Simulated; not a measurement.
System: hcp Be. Method: rVV10 (plane waves, PAW).

Run with plane-wave cutoff 520 eV, 30×30×16 k mesh (along the axes of the cell as run), Fermi–Dirac smearing 0.05 eV, scalar-relativistic PAW data made under PBE.

Cell (relaxed at this level):

Be has the hexagonal space group P6₃/mmc (No. 194), the hcp (Mg type) structure, Pearson symbol hP2. Conventional cell: a = 2.253 Å, b = 2.253 Å, c = 3.550 Å, α = 90.00°, β = 90.00°, γ = 120.00°. Be on 2c has 12 Be at 2.200–2.253 Å (anticuboctahedral). (Neighbours: up to the widest gap in distance over summed covalent radii, below 1.35, at either atom.)

Problem. Predict the bulk modulus and pressure derivative B′ of the bulk modulus.

Solution. 
- bulk modulus = 126 GPa
- pressure derivative B′ of the bulk modulus = 3.3

The run finds no gap.

Measured, for comparison: bulk modulus 117 GPa (room temperature, no zero-point or thermal correction, our sources range from 97.2 to 117; as tabulated in arXiv:2410.04971). Computed (rounded) less measured: bulk modulus not scored (sources differ). A static lattice is as a rule a little smaller and stiffer than an uncorrected measurement, which narrows the difference in the bulk modulus and would widen misses of the other sign.

Note: the bulk modulus comes from volumes at which shape and atoms were relaxed.

The result took very roughly 120 core-seconds.

The program is a code for electronic structure.
